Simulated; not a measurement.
## Cubic anti-perovskite Sr3SbN (cell taken from a computed entry)

These are PBEsol+SOC (plane waves, PAW) values and carry that method's errors.

Settings: plane-wave cutoff 520 eV, 8×8×8 k mesh, Fermi–Dirac smearing 0.01 eV, PAW data made under PBE.

Cell: relaxed with PBEsol: a = 5.1316 Å, b = 5.1316 Å, c = 5.1316 Å, α = 90.00°, β = 90.00°, γ = 90.00°.

| Quantity | Result |
|---|---|
| band gap | 0.12 eV (direct) |

Measured, for comparison: band gap 1.15 eV (temperature not stated, the source names no phase, not corrected to a static lattice; as tabulated in Monga et al. (2024), arXiv:2404.16494). Computed (rounded) less measured: band gap -1.03 eV.

The computed numbers hold no vibrational or temperature effects.

The program is a first-principles code.
